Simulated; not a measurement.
# AlH₃ (singlet): SPW92, PBE, r2SCAN, PBE0, B3LYP, wB97M-V over vertical spin and charge gaps and displaced geometries, cc-pVDZ, part 2 of 3

Gaussian basis; cc-pVDZ, all electrons in the functionals. Earlier steps stand in the parts before.

## (12) r2SCAN, displaced geometry v1

in.yaml

```yaml
crystal:
  periodic: [false, false, false]
  atoms:
    - {symbol: Al, position_ang: [0.000314, -0.000248, 0.002986]}
    - {symbol: H, position_ang: [1.585257, -0.001339, -0.008250]}
    - {symbol: H, position_ang: [-0.758478, 1.408714, -0.053571]}
    - {symbol: H, position_ang: [-0.835185, -1.400740, -0.018105]}
basis:
  gaussian: {orbitals: cc-pVDZ}
hamiltonian: {xc: {name: r2SCAN}}
```

Launch:

```sh
> dft run in.yaml --threads 1 --pin off --events-out ev --progress --plain --max-ram 2393MiB
```

Output (excerpt; [...] marks lines left out):

```text
Functional definition: r2SCAN
  name "r2SCAN"
  cite "Furness, Kaplan, Ning, Perdew & Sun, J. Phys. Chem. Lett. 11, 8208 (2020) doi:10.1021/acs.jpclett.0c02405"
  cite "Furness, Kaplan, Ning, Perdew & Sun, J. Phys. Chem. Lett. 11, 9248 (2020) doi:10.1021/acs.jpclett.0c03077"
  parent r2scan
[...]
308 factors; integrals over basis functions are off by at most 1.1e-3 eV
[...]
mean field -6643.78680923 eV, -244.1546619188 hartree, gradient 1.6e-5 eV, S^2 0.000000; 0 other end points of the search recorded, 0 dependent functions left out
reference -6643.78682105 eV, -244.1546623531 hartree; 8, 8 occupied and 25, 25 virtual orbitals, 308 factors
Total energy: -6643.78682105 eV, -244.1546623531 hartree
```

It took 0.7 s on 1 thread of Intel Xeon Platinum 8375C at 2.90GHz, shared host.

From charge 0, singlet: +0.012 eV.

## (13) r2SCAN, displaced geometry v2

in.yaml

```yaml
crystal:
  periodic: [false, false, false]
  atoms:
    - {symbol: Al, position_ang: [0.008676, 0.003191, -0.001231]}
    - {symbol: H, position_ang: [1.429578, 0.026616, 0.010280]}
    - {symbol: H, position_ang: [-0.885501, 1.344935, -0.000607]}
    - {symbol: H, position_ang: [-0.776322, -1.456973, 0.023270]}
basis:
  gaussian: {orbitals: cc-pVDZ}
hamiltonian: {xc: {name: r2SCAN}}
```

The command is unchanged.

Output (excerpt; [...] marks lines left out):

```text
Functional definition: r2SCAN
  name "r2SCAN"
  cite "Furness, Kaplan, Ning, Perdew & Sun, J. Phys. Chem. Lett. 11, 8208 (2020) doi:10.1021/acs.jpclett.0c02405"
  cite "Furness, Kaplan, Ning, Perdew & Sun, J. Phys. Chem. Lett. 11, 9248 (2020) doi:10.1021/acs.jpclett.0c03077"
  parent r2scan
[...]
308 factors; integrals over basis functions are off by at most 1.2e-3 eV
[...]
mean field -6643.53370045 eV, -244.1453603428 hartree, gradient 4.0e-5 eV, S^2 0.000000; 0 other end points of the search recorded, 0 dependent functions left out
reference -6643.53371236 eV, -244.1453607802 hartree; 8, 8 occupied and 25, 25 virtual orbitals, 308 factors
Total energy: -6643.53371236 eV, -244.1453607802 hartree
```

Run time: 0.66 s. Hardware: 1 thread of Intel Xeon Platinum 8375C at 2.90GHz, shared host.

From charge 0, singlet: +0.265 eV.

## (14) PBE0, charge 0, singlet

in.yaml

```yaml
crystal:
  periodic: [false, false, false]
  atoms:
    - {symbol: Al, position_ang: [0.000000, 0.000000, 0.000000]}
    - {symbol: H, position_ang: [1.585776, 0.015051, -0.000083]}
    - {symbol: H, position_ang: [-0.805923, 1.365794, -0.002790]}
    - {symbol: H, position_ang: [-0.779853, -1.380845, 0.002873]}
basis:
  gaussian: {orbitals: cc-pVDZ}
hamiltonian: {xc: {name: PBE0}}
output: {forces: true, orbitals: {seedname: orbitals}}
```

The command is unchanged.

Output (excerpt; [...] marks lines left out):

```text
Functional definition: PBE0
  name "PBE0"
  cite "Adamo & Barone, J. Chem. Phys. 110, 6158 (1999) doi:10.1063/1.478522"
  cite "Perdew, Burke & Ernzerhof, Phys. Rev. Lett. 77, 3865 (1996) doi:10.1103/PhysRevLett.77.3865"
  parent pbe
[...]
308 factors; integrals over basis functions are off by at most 1.0e-3 eV
[...]
Total energy: -6641.40871372 eV, -244.0672685207 hartree
Atom 0 at     0.000000     0.000000     0.000000 Å, force     0.000008     0.000000    -0.000000 eV/Å
Atom 1 at     1.585776     0.015051    -0.000083 Å, force     0.133171     0.001264    -0.000007 eV/Å
Atom 2 at    -0.805923     1.365794    -0.002790 Å, force    -0.067684     0.114671    -0.000234 eV/Å
Atom 3 at    -0.779853    -1.380845     0.002873 Å, force    -0.065495    -0.115935     0.000241 eV/Å
Dipole moment:     0.000000     0.000000    -0.000000 e Å
```

It took 0.45 s on 1 thread of Intel Xeon Platinum 8375C at 2.90GHz, shared host.

## (15) PBE0, charge 0, triplet

in.yaml: that of step 14 with these lines changed.

```diff
@@ -9,2 +9,3 @@
   gaussian: {orbitals: cc-pVDZ}
+magnetization: {spin_polarized: true, initial_magnetization: 2}
 hamiltonian: {xc: {name: PBE0}}
```

Launched as before.

Output (excerpt; [...] marks lines left out):

```text
Functional definition: PBE0
  name "PBE0"
  cite "Adamo & Barone, J. Chem. Phys. 110, 6158 (1999) doi:10.1063/1.478522"
  cite "Perdew, Burke & Ernzerhof, Phys. Rev. Lett. 77, 3865 (1996) doi:10.1103/PhysRevLett.77.3865"
  parent pbe
[...]
308 factors; integrals over basis functions are off by at most 1.0e-3 eV
[...]
mean field -6636.59270336 eV, -243.8902834045 hartree, gradient 1.4e-6 eV, S^2 2.005313; 5 other end points of the search recorded, 0 dependent functions left out
[...]
WARN: the results are in doubt because the forces break the atoms' symmetry
[...]
Total energy: -6636.59273454 eV, -243.8902845504 hartree
Atom 0 at     0.000000     0.000000     0.000000 Å, force     1.152251    -1.952616     0.003989 eV/Å
Atom 1 at     1.585776     0.015051    -0.000083 Å, force     0.433516     0.734452    -0.001529 eV/Å
Atom 2 at    -0.805923     1.365794    -0.002790 Å, force    -0.733234     1.242557    -0.002538 eV/Å
Atom 3 at    -0.779853    -1.380845     0.002873 Å, force    -0.852533    -0.024393     0.000078 eV/Å
Dipole moment:    -0.153121     0.259493    -0.000530 e Å
In doubt: the forces break the atoms' symmetry
```

Run time: 2.8 s. Hardware: 1 thread of Intel Xeon Platinum 8375C at 2.90GHz, shared host.

From the report: ⟨S²⟩ of the determinant 2.005 (pure triplet: 2.00). The program marks this result as in doubt; its last lines say why.

From charge 0, singlet: +4.816 eV.

## (16) PBE0, charge 1, doublet

in.yaml: that of step 15 with these lines changed.

```diff
@@ -9,3 +9,4 @@
   gaussian: {orbitals: cc-pVDZ}
-magnetization: {spin_polarized: true, initial_magnetization: 2}
+total_charge: 1
+magnetization: {spin_polarized: true, initial_magnetization: 1}
 hamiltonian: {xc: {name: PBE0}}
```

Same command.

Output (excerpt; [...] marks lines left out):

```text
Functional definition: PBE0
  name "PBE0"
  cite "Adamo & Barone, J. Chem. Phys. 110, 6158 (1999) doi:10.1063/1.478522"
  cite "Perdew, Burke & Ernzerhof, Phys. Rev. Lett. 77, 3865 (1996) doi:10.1103/PhysRevLett.77.3865"
  parent pbe
[...]
308 factors; integrals over basis functions are off by at most 1.0e-3 eV
[...]
mean field -6630.28703795 eV, -243.6585544745 hartree, gradient 2.4e-6 eV, S^2 0.762931; 8 other end points of the search recorded, 0 dependent functions left out
[...]
WARN: the results are in doubt because the forces break the atoms' symmetry
[...]
Total energy: -6630.28706688 eV, -243.6585555378 hartree
Atom 0 at     0.000000     0.000000     0.000000 Å, force     1.371905    -2.324931     0.004749 eV/Å
Atom 1 at     1.585776     0.015051    -0.000083 Å, force     0.390344     0.773898    -0.001609 eV/Å
Atom 2 at    -0.805923     1.365794    -0.002790 Å, force    -0.896079     1.518537    -0.003102 eV/Å
Atom 3 at    -0.779853    -1.380845     0.002873 Å, force    -0.866170     0.032496    -0.000039 eV/Å
Dipole moment:    -0.155817     0.264059    -0.000539 e Å
In doubt: the forces break the atoms' symmetry
```

Wall time 2.6 s (1 thread of Intel Xeon Platinum 8375C at 2.90GHz, shared host).

From the report: ⟨S²⟩ of the determinant 0.763 (pure doublet: 0.75). Mind the lines of doubt at the end of the log.

From charge 0, singlet: +11.122 eV.

## (17) PBE0, displaced geometry v1

in.yaml

```yaml
crystal:
  periodic: [false, false, false]
  atoms:
    - {symbol: Al, position_ang: [0.000314, -0.000248, 0.002986]}
    - {symbol: H, position_ang: [1.585257, -0.001339, -0.008250]}
    - {symbol: H, position_ang: [-0.758478, 1.408714, -0.053571]}
    - {symbol: H, position_ang: [-0.835185, -1.400740, -0.018105]}
basis:
  gaussian: {orbitals: cc-pVDZ}
hamiltonian: {xc: {name: PBE0}}
output: {orbitals: {seedname: orbitals}}
```

Launched as before.

Output (excerpt; [...] marks lines left out):

```text
Functional definition: PBE0
  name "PBE0"
  cite "Adamo & Barone, J. Chem. Phys. 110, 6158 (1999) doi:10.1063/1.478522"
  cite "Perdew, Burke & Ernzerhof, Phys. Rev. Lett. 77, 3865 (1996) doi:10.1103/PhysRevLett.77.3865"
  parent pbe
[...]
308 factors; integrals over basis functions are off by at most 1.1e-3 eV
[...]
mean field -6641.39840484 eV, -244.0668896763 hartree, gradient 3.3e-6 eV, S^2 0.000000; 0 other end points of the search recorded, 0 dependent functions left out
reference -6641.39843320 eV, -244.0668907184 hartree; 8, 8 occupied and 25, 25 virtual orbitals, 308 factors
Total energy: -6641.39843320 eV, -244.0668907184 hartree
```

Wall time 0.46 s (1 thread of Intel Xeon Platinum 8375C at 2.90GHz, shared host).

From charge 0, singlet: +0.010 eV.

## (18) PBE0, displaced geometry v2

in.yaml

```yaml
crystal:
  periodic: [false, false, false]
  atoms:
    - {symbol: Al, position_ang: [0.008676, 0.003191, -0.001231]}
    - {symbol: H, position_ang: [1.429578, 0.026616, 0.010280]}
    - {symbol: H, position_ang: [-0.885501, 1.344935, -0.000607]}
    - {symbol: H, position_ang: [-0.776322, -1.456973, 0.023270]}
basis:
  gaussian: {orbitals: cc-pVDZ}
hamiltonian: {xc: {name: PBE0}}
output: {orbitals: {seedname: orbitals}}
```

Same command.

Output (excerpt; [...] marks lines left out):

```text
Functional definition: PBE0
  name "PBE0"
  cite "Adamo & Barone, J. Chem. Phys. 110, 6158 (1999) doi:10.1063/1.478522"
  cite "Perdew, Burke & Ernzerhof, Phys. Rev. Lett. 77, 3865 (1996) doi:10.1103/PhysRevLett.77.3865"
  parent pbe
[...]
308 factors; integrals over basis functions are off by at most 1.2e-3 eV
[...]
mean field -6641.13975143 eV, -244.0573843387 hartree, gradient 3.5e-5 eV, S^2 0.000000; 0 other end points of the search recorded, 0 dependent functions left out
reference -6641.13978029 eV, -244.0573853994 hartree; 8, 8 occupied and 25, 25 virtual orbitals, 308 factors
Total energy: -6641.13978029 eV, -244.0573853994 hartree
```

Wall time 0.36 s (1 thread of Intel Xeon Platinum 8375C at 2.90GHz, shared host).

From charge 0, singlet: +0.269 eV.

## (19) B3LYP, charge 0, singlet

in.yaml

```yaml
crystal:
  periodic: [false, false, false]
  atoms:
    - {symbol: Al, position_ang: [0.000000, 0.000000, 0.000000]}
    - {symbol: H, position_ang: [1.585776, 0.015051, -0.000083]}
    - {symbol: H, position_ang: [-0.805923, 1.365794, -0.002790]}
    - {symbol: H, position_ang: [-0.779853, -1.380845, 0.002873]}
basis:
  gaussian: {orbitals: cc-pVDZ}
hamiltonian: {xc: {name: B3LYP}}
```

The command is unchanged.

Output (excerpt; [...] marks lines left out):

```text
Functional definition: B3LYP
  name "B3LYP"
  cite "Stephens, Devlin, Chabalowski & Frisch, J. Phys. Chem. 98, 11623 (1994) doi:10.1021/j100096a001"
  cite "Becke, Phys. Rev. A 38, 3098 (1988) doi:10.1103/PhysRevA.38.3098"
  cite "Lee, Yang & Parr, Phys. Rev. B 37, 785 (1988) doi:10.1103/PhysRevB.37.785"
  cite "Vosko, Wilk & Nusair, Can. J. Phys. 58, 1200 (1980) doi:10.1139/p80-159"
[...]
308 factors; integrals over basis functions are off by at most 1.0e-3 eV
[...]
mean field -6645.49321818 eV, -244.2173712910 hartree, gradient 2.6e-5 eV, S^2 0.000000; 0 other end points of the search recorded, 0 dependent functions left out
reference -6645.49343912 eV, -244.2173794104 hartree; 8, 8 occupied and 25, 25 virtual orbitals, 308 factors
Total energy: -6645.49343912 eV, -244.2173794104 hartree
```

It took 0.39 s on 1 thread of Intel Xeon Platinum 8375C at 2.90GHz, shared host.

## (20) B3LYP, charge 0, triplet

in.yaml: that of step 19 with these lines changed.

```diff
@@ -9,2 +9,3 @@
   gaussian: {orbitals: cc-pVDZ}
+magnetization: {spin_polarized: true, initial_magnetization: 2}
 hamiltonian: {xc: {name: B3LYP}}
```

Launched as before.

Output (excerpt; [...] marks lines left out):

```text
Functional definition: B3LYP
  name "B3LYP"
  cite "Stephens, Devlin, Chabalowski & Frisch, J. Phys. Chem. 98, 11623 (1994) doi:10.1021/j100096a001"
  cite "Becke, Phys. Rev. A 38, 3098 (1988) doi:10.1103/PhysRevA.38.3098"
  cite "Lee, Yang & Parr, Phys. Rev. B 37, 785 (1988) doi:10.1103/PhysRevB.37.785"
  cite "Vosko, Wilk & Nusair, Can. J. Phys. 58, 1200 (1980) doi:10.1139/p80-159"
[...]
308 factors; integrals over basis functions are off by at most 1.0e-3 eV
[...]
mean field -6640.56437612 eV, -244.0362396862 hartree, gradient 1.4e-6 eV, S^2 2.005214; 4 other end points of the search recorded, 0 dependent functions left out
reference -6640.56459884 eV, -244.0362478711 hartree; 9, 7 occupied and 24, 26 virtual orbitals, 308 factors
Total energy: -6640.56459884 eV, -244.0362478711 hartree
```

Run time: 2 s. Hardware: 1 thread of Intel Xeon Platinum 8375C at 2.90GHz, shared host.

From the report: ⟨S²⟩ of the determinant 2.005 (pure triplet: 2.00).

From charge 0, singlet: +4.929 eV.

## (21) B3LYP, charge 1, doublet

in.yaml: that of step 20 with these lines changed.

```diff
@@ -9,3 +9,4 @@
   gaussian: {orbitals: cc-pVDZ}
-magnetization: {spin_polarized: true, initial_magnetization: 2}
+total_charge: 1
+magnetization: {spin_polarized: true, initial_magnetization: 1}
 hamiltonian: {xc: {name: B3LYP}}
```

The command is unchanged.

Output (excerpt; [...] marks lines left out):

```text
Functional definition: B3LYP
  name "B3LYP"
  cite "Stephens, Devlin, Chabalowski & Frisch, J. Phys. Chem. 98, 11623 (1994) doi:10.1021/j100096a001"
  cite "Becke, Phys. Rev. A 38, 3098 (1988) doi:10.1103/PhysRevA.38.3098"
  cite "Lee, Yang & Parr, Phys. Rev. B 37, 785 (1988) doi:10.1103/PhysRevB.37.785"
  cite "Vosko, Wilk & Nusair, Can. J. Phys. 58, 1200 (1980) doi:10.1139/p80-159"
[...]
308 factors; integrals over basis functions are off by at most 1.0e-3 eV
[...]
mean field -6634.32788256 eV, -243.8070527753 hartree, gradient 1.6e-6 eV, S^2 0.761095; 8 other end points of the search recorded, 0 dependent functions left out
reference -6634.32809760 eV, -243.8070606776 hartree; 8, 7 occupied and 25, 26 virtual orbitals, 308 factors
Total energy: -6634.32809760 eV, -243.8070606776 hartree
```

Run time: 2.5 s. Hardware: 1 thread of Intel Xeon Platinum 8375C at 2.90GHz, shared host.

From the report: ⟨S²⟩ of the determinant 0.761 (pure doublet: 0.75).

From charge 0, singlet: +11.165 eV.

## (22) B3LYP, displaced geometry v1

in.yaml

```yaml
crystal:
  periodic: [false, false, false]
  atoms:
    - {symbol: Al, position_ang: [0.000314, -0.000248, 0.002986]}
    - {symbol: H, position_ang: [1.585257, -0.001339, -0.008250]}
    - {symbol: H, position_ang: [-0.758478, 1.408714, -0.053571]}
    - {symbol: H, position_ang: [-0.835185, -1.400740, -0.018105]}
basis:
  gaussian: {orbitals: cc-pVDZ}
hamiltonian: {xc: {name: B3LYP}}
```

Same command.

Output (excerpt; [...] marks lines left out):

```text
Functional definition: B3LYP
  name "B3LYP"
  cite "Stephens, Devlin, Chabalowski & Frisch, J. Phys. Chem. 98, 11623 (1994) doi:10.1021/j100096a001"
  cite "Becke, Phys. Rev. A 38, 3098 (1988) doi:10.1103/PhysRevA.38.3098"
  cite "Lee, Yang & Parr, Phys. Rev. B 37, 785 (1988) doi:10.1103/PhysRevB.37.785"
  cite "Vosko, Wilk & Nusair, Can. J. Phys. 58, 1200 (1980) doi:10.1139/p80-159"
[...]
308 factors; integrals over basis functions are off by at most 1.1e-3 eV
[...]
mean field -6645.47903472 eV, -244.2168500586 hartree, gradient 5.7e-6 eV, S^2 0.000000; 0 other end points of the search recorded, 0 dependent functions left out
reference -6645.47925485 eV, -244.2168581480 hartree; 8, 8 occupied and 25, 25 virtual orbitals, 308 factors
Total energy: -6645.47925485 eV, -244.2168581480 hartree
```

Wall time 0.39 s (1 thread of Intel Xeon Platinum 8375C at 2.90GHz, shared host).

From charge 0, singlet: +0.014 eV.

(Part 2 of 3 ends here.)
